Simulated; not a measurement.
### Question
AlCo (CsCl type, Pm-3m) is relaxed with plane-wave PAW PBEsol. What lattice parameters of the conventional cell result?

### Answer
a = 2.822 Å.

Measured, for comparison: a (Å) 2.861 [room temperature; as given in arXiv:1910.09660] against 2.822. The calculation is for a static lattice.

The cell was relaxed with PBEsol under the symmetry of its start. The workflow began spin-polarised and lost its moments.

Potentials: the earlier of the program's two PAW sets. The files were generated under PBE; for other functionals the program regenerates the frozen cores, and for LDA and PBEsol the local potential too.
